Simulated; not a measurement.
# AlSiH (singlet): correlated methods under varied settings at distance Si1–Al2 = 7.135 Å

Aim: run AlSiH (singlet) at one geometry under a spread of methods and options, and see what each costs and gives.

Program: an electronic-structure code, Gaussian basis. Level of theory: the settings change from run to run. These are calculated values, not measurements.

22 further runs of the same task are left out: 4 for a known fault of the program, 1 for a mislabelled method, 12 that didn't finish, 5 set aside as unsound or not needed.

## (1) The system

The geometry derives from a PBE0/def2-TZVP stationary point (not a proven minimum). One bond is set to the value named and the two fragments are kept rigid.

3 atoms, charge 0, spin multiplicity 1.

Atoms are counted from 1 here; the program's logs count them from 0.

Bond lengths: Si1–H3 1.545 Å.

Geometry (Å):

```
atom   x (Å)    y (Å)    z (Å)
 Si1  0.0000  -0.5792   2.4676
 Al2  0.0000  -0.3626  -4.6641
  H3  0.0000   0.9418   2.1965
```

## (2) MRCISD+Q(8,6)/cc-pVDZ

in.yaml reads:

```yaml
crystal:
  periodic: [false, false, false]
  atoms:
    - {symbol: Si, position_ang: [0.000000, -0.579230, 2.467607]}
    - {symbol: Al, position_ang: [0.000000, -0.362564, -4.664103]}
    - {symbol: H, position_ang: [0.000000, 0.941793, 2.196496]}
basis:
  gaussian: {orbitals: cc-pVDZ}
correlation: {method: fic_mrcisd_q, electrons: valence, active_space: {window: {electrons: 8, orbitals: 6}}}
```

On the command line:

```sh
dft run in.yaml --threads 1 --pin off --events-out ev --progress --plain --max-ram 2393MiB
```

Standard output (excerpt; [...] marks lines left out):

```text
Functional definition: HF
  name "HF"
  cite "Fock, Z. Phys. 61, 126 (1930) doi:10.1007/BF01340294"
  parent pbe
[...]
411 factors; integrals over basis functions are off by at most 1.3e-3 eV
[...]
mean field -14454.37264309 eV, -531.1883971080 hartree, gradient 7.9e-6 eV, S^2 0.000000; 10 other end points of the search recorded, 0 dependent functions left out; unrestricted orbitals would lower it
reference -14454.37264309 eV, -531.1883971080 hartree; 14, 14 occupied and 27, 27 virtual orbitals, 411 factors
state -14457.76159174 eV, -531.3129386735 hartree
contracted CI cycle   1: correlation 0.00000000 eV, 0.0000000000 hartree, residual 1.08e1 eV
contracted CI cycle   2: correlation -3.04499664 eV, -0.1119015626 hartree, residual 2.19e0 eV
contracted CI cycle   3: correlation -3.19982901 eV, -0.1175915470 hartree, residual 6.38e-1 eV
contracted CI cycle   4: correlation -3.21274262 eV, -0.1180661136 hartree, residual 1.96e-1 eV
contracted CI cycle   5: correlation -3.21383529 eV, -0.1181062686 hartree, residual 5.16e-2 eV
contracted CI cycle   6: correlation -3.21391076 eV, -0.1181090419 hartree, residual 1.51e-2 eV
contracted CI cycle   7: correlation -3.21391682 eV, -0.1181092648 hartree, residual 4.71e-3 eV
contracted CI cycle   8: correlation -3.21391744 eV, -0.1181092875 hartree, residual 1.29e-3 eV
state -14457.76159174 eV, -531.3129386735 hartree; corrected -14461.33971597 eV, -531.4444323137 hartree
state -14457.73442183 eV, -531.3119401979 hartree
contracted CI cycle   1: correlation 0.00000000 eV, 0.0000000000 hartree, residual 1.06e1 eV
contracted CI cycle   2: correlation -3.03229086 eV, -0.1114346339 hartree, residual 2.40e0 eV
contracted CI cycle   3: correlation -3.20398295 eV, -0.1177442017 hartree, residual 8.79e-1 eV
contracted CI cycle   4: correlation -3.22562321 eV, -0.1185394665 hartree, residual 3.36e-1 eV
contracted CI cycle   5: correlation -3.22862485 eV, -0.1186497747 hartree, residual 1.17e-1 eV
contracted CI cycle   6: correlation -3.22902345 eV, -0.1186644231 hartree, residual 4.45e-2 eV
contracted CI cycle   7: correlation -3.22909129 eV, -0.1186669162 hartree, residual 1.92e-2 eV
contracted CI cycle   8: correlation -3.22910230 eV, -0.1186673207 hartree, residual 7.35e-3 eV
contracted CI cycle   9: correlation -3.22910359 eV, -0.1186673680 hartree, residual 2.16e-3 eV
contracted CI cycle  10: correlation -3.22910370 eV, -0.1186673721 hartree, residual 6.62e-4 eV
state -14457.73442183 eV, -531.3119401979 hartree; corrected -14461.35025058 eV, -531.4448194535 hartree
state -14457.73442183 eV, -531.3119401979 hartree; corrected -14461.35025058 eV, -531.4448194535 hartree
WARN: the results are in doubt because another end's mean lies 0.027 eV lower, and its corrected mean 0.011 eV higher
Total energy: -14461.35025058 eV, -531.4448194535 hartree
In doubt: another end's mean lies 0.027 eV lower, and its corrected mean 0.011 eV higher
```

Wall time 3.6 s (1 thread of AMD EPYC 9R45, shared host).

From the report: 100 determinants; active occupations 2.00, 2.00, 1.97, 1.00, 1.00, 0.03. Mind the lines of doubt at the end of the log.

## (3) CCSD(T) on RHF/cc-pVTZ-DK

in.yaml reads:

```yaml
crystal:
  periodic: [false, false, false]
  atoms:
    - {symbol: Si, position_ang: [0.000000, -0.579230, 2.467607]}
    - {symbol: Al, position_ang: [0.000000, -0.362564, -4.664103]}
    - {symbol: H, position_ang: [0.000000, 0.941793, 2.196496]}
basis:
  gaussian: {orbitals: cc-pVTZ-DK, point_charges: [{charge: -1.00, position_ang: [3.980, 0.392, 0.092]}]}
magnetization: {spin_polarized: false}
hamiltonian: {pseudopotentials: {relativity: scalar}}
correlation: {method: ccsd_t, electrons: valence}
scf: {lower_state_search: light}
```

The command is unchanged.

Standard output (excerpt; [...] marks lines left out):

```text
Functional definition: HF
  name "HF"
  cite "Fock, Z. Phys. 61, 126 (1930) doi:10.1007/BF01340294"
  parent pbe
[...]
497 factors; integrals over basis functions are off by at most 6.5e-4 eV
[...]
mean field -14483.15727165 eV, -532.2462126967 hartree, gradient 5.8e-6 eV, S^2 0.000000; 14 other end points of the search recorded, 0 dependent functions left out; unrestricted orbitals would lower it
[...]
determinant -14483.15727165 eV, -532.2462126967 hartree, with singles and doubles -14489.45372877 eV, -532.4776032278 hartree
determinant -14482.95662746 eV, -532.2388391587 hartree, with singles and doubles -14489.37382394 eV, -532.4746667796 hartree
determinant -14480.67837495 eV, -532.1551149229 hartree, with no singles and doubles
determinant -14480.63730753 eV, -532.1536057231 hartree, with no singles and doubles
determinant -14480.24672601 eV, -532.1392521170 hartree, with no singles and doubles
[...]
determinant -14479.85051033 eV, -532.1246914595 hartree, with no singles and doubles
determinant -14483.15727165 eV, -532.2462126967 hartree, with singles and doubles -14489.96865741 eV, -532.4965265064 hartree
determinant -14482.95662746 eV, -532.2388391587 hartree, with singles and doubles -14489.94720561 eV, -532.4957381672 hartree
unrestricted determinant -14486.40093126 eV, -532.3654149885 hartree, S^2 1.0450
10 core orbitals not correlated: weight in the atoms' cores, before any rotation towards them, 1.000 or more for the frozen orbitals, at most 0.000 for the correlated occupied ones
reference -14483.15727165 eV, -532.2462126967 hartree; 4, 4 occupied and 68, 68 virtual orbitals, 497 factors
second order -5.85510029 eV of doubles, -0.00000000 eV of singles
cycle   1  -4.78965078 eV  change    -1.4e0 eV  update   1.7e-1
[...]
cycle  35  -6.81138111 eV  change   -1.1e-6 eV  update   2.2e-6
perturbative correction -1.01465320 eV, -0.0372878172 hartree
WARN: these amplitudes may be one of several solutions (largest doubles amplitude 0.80, level shift 6.52 eV)
Total energy: -14490.98330596 eV, -532.5338141529 hartree
Relativity: scalar
```

Run time: 17 s. Hardware: 1 thread of AMD EPYC 9R45, shared host; peak memory 0.25 GiB.

From the report: correlation -7.8260 eV; T1 0.058; largest double amplitude 0.80. The report flags that the cluster equations may have other roots.

## (4) BCCD(T) on RHF/cc-pVTZ

in.yaml reads:

```yaml
crystal:
  periodic: [false, false, false]
  atoms:
    - {symbol: Si, position_ang: [0.000000, -0.579230, 2.467607]}
    - {symbol: Al, position_ang: [0.000000, -0.362564, -4.664103]}
    - {symbol: H, position_ang: [0.000000, 0.941793, 2.196496]}
basis:
  gaussian: {orbitals: cc-pVTZ}
magnetization: {spin_polarized: false}
correlation: {method: bccd_t, electrons: outside_noble_gas}
accuracy: high
```

Same command.

Standard output (excerpt; [...] marks lines left out):

```text
Functional definition: HF
  name "HF"
  cite "Fock, Z. Phys. 61, 126 (1930) doi:10.1007/BF01340294"
  parent pbe
[...]
1017 factors; integrals over basis functions are off by at most 3.6e-8 eV
[...]
mean field -14454.83228951 eV, -531.2052888022 hartree, gradient 2.2e-8 eV, S^2 0.000000; 17 other end points of the search recorded, 0 dependent functions left out; unrestricted orbitals would lower it
[...]
determinant -14454.83228951 eV, -531.2052888022 hartree, with singles and doubles -14460.98895122 eV, -531.4315419471 hartree
determinant -14454.60528483 eV, -531.1969465342 hartree, with singles and doubles -14460.89667943 eV, -531.4281510213 hartree
determinant -14454.57019638 eV, -531.1956570572 hartree, with singles and doubles -14460.87971500 eV, -531.4275275898 hartree
determinant -14454.52993379 eV, -531.1941774344 hartree, with singles and doubles -14460.84216216 eV, -531.4261475484 hartree
[...]
determinant -14454.57019638 eV, -531.1956570572 hartree, with singles and doubles -14461.47056644 eV, -531.4492409797 hartree
determinant -14454.52993379 eV, -531.1941774344 hartree, with singles and doubles -14461.45826237 eV, -531.4487888135 hartree
[...]
unrestricted determinant -14457.90191039 eV, -531.3180952890 hartree, S^2 1.0518
10 core orbitals not correlated: weight in the atoms' cores, before any rotation towards them, 1.000 or more for the frozen orbitals, at most 0.000 for the correlated occupied ones
reference -14454.83228951 eV, -531.2052888022 hartree; 4, 4 occupied and 68, 68 virtual orbitals, 1017 factors
second order -5.58536232 eV of doubles, -0.00000000 eV of singles
cycle   1  -6.67571933 eV  change   -1.0e-2 eV  update   1.8e-1
[...]
cycle  57  -6.66790095 eV  change  -5.9e-11 eV  update  2.0e-10
perturbative correction -0.93293389 eV, -0.0342846881 hartree
WARN: these amplitudes may be one of several solutions (largest doubles amplitude 0.76, level shift 5.96 eV)
Total energy: -14462.43312434 eV, -531.4846143304 hartree
```

It took 37 s on 1 thread of AMD EPYC 9R45, shared host; peak memory 0.32 GiB.

From the report: correlation -7.6008 eV; largest double amplitude 0.76. The report flags that the cluster equations may have other roots.

## (5) CCSDT on RHF/def2-SVPD

in.yaml, as its differences from that of step 4:

```diff
@@ -7,5 +7,4 @@
 basis:
-  gaussian: {orbitals: cc-pVTZ}
+  gaussian: {orbitals: def2-SVPD}
 magnetization: {spin_polarized: false}
-correlation: {method: bccd_t, electrons: outside_noble_gas}
-accuracy: high
+correlation: {method: ccsdt, electrons: valence}
```

The command is unchanged.

Standard output (excerpt; [...] marks lines left out):

```text
Functional definition: HF
  name "HF"
  cite "Fock, Z. Phys. 61, 126 (1930) doi:10.1007/BF01340294"
  parent pbe
[...]
796 factors; integrals over basis functions are off by at most 1.3e-7 eV
[...]
mean field -14449.50480168 eV, -531.0095072358 hartree, gradient 1.9e-6 eV, S^2 0.000000; 14 other end points of the search recorded, 0 dependent functions left out; unrestricted orbitals would lower it
[...]
determinant -14449.50480168 eV, -531.0095072358 hartree, with singles and doubles -14455.34059882 eV, -531.2239688248 hartree
determinant -14449.28566704 eV, -531.0014541862 hartree, with singles and doubles -14455.25305992 eV, -531.2207518294 hartree
determinant -14449.27458832 eV, -531.0010470508 hartree, with singles and doubles -14455.22020857 eV, -531.2195445648 hartree
determinant -14449.26491814 eV, -531.0006916782 hartree, with singles and doubles -14455.24204354 eV, -531.2203469852 hartree
[...]
determinant -14449.28566704 eV, -531.0014541862 hartree, with singles and doubles -14455.90332498 eV, -531.2446486300 hartree
determinant -14449.27458832 eV, -531.0010470508 hartree, with singles and doubles -14455.89684688 eV, -531.2444105641 hartree
determinant -14449.26491814 eV, -531.0006916782 hartree, with singles and doubles -14455.90127779 eV, -531.2445733971 hartree
unrestricted determinant -14452.69203192 eV, -531.1266357867 hartree, S^2 1.0412
10 core orbitals not correlated: weight in the atoms' cores, before any rotation towards them, 1.000 or more for the frozen orbitals, at most 0.000 for the correlated occupied ones
reference -14449.50480168 eV, -531.0095072358 hartree; 4, 4 occupied and 42, 42 virtual orbitals, 796 factors
second order -5.17101649 eV of doubles, -0.00000000 eV of singles
cycle   1  -4.32767055 eV  change    -1.3e0 eV  update   1.7e-1
[...]
cycle  55  -7.05750704 eV  change    4.4e-8 eV  update   2.9e-7
WARN: these amplitudes may be one of several solutions (largest doubles amplitude 1.02, level shift 6.23 eV)
Total energy: -14456.56230872 eV, -531.2688658356 hartree
```

Run time: 20 s. Hardware: 1 thread of AMD EPYC 9R45, shared host.

From the report: correlation -7.0575 eV; T1 0.094; largest double amplitude 1.02. The report flags that the cluster equations may have other roots.

## (6) All runs side by side

 † marks a result that the program doubts.

```
                                                              level         correlated  functions  energy (eV)   time
                                            MRCISD+Q(8,6)/cc-pVDZ †            valence         41  -14461.3503  3.6 s
CCSD(T) on RHF/cc-pVTZ-DK (beside a point charge, relativity set) †            valence         82  -14490.9833   17 s
                                           BCCD(T) on RHF/cc-pVTZ †  outside noble gas         82  -14462.4331   37 s
                                           CCSDT on RHF/def2-SVPD †            valence         56  -14456.5623   20 s
```

## (7) What came out

```
quantity                           value
    runs                               4
quickest  MRCISD+Q(8,6)/cc-pVDZ †, 3.6 s
 slowest  BCCD(T) on RHF/cc-pVTZ †, 37 s
```

In words: Total energies in different bases, with other cores or another treatment of relativity can't be set against each other. BCCD(T) on RHF/cc-pVTZ † took 10 times as long as MRCISD+Q(8,6)/cc-pVDZ †; the jobs differ in more than the method.
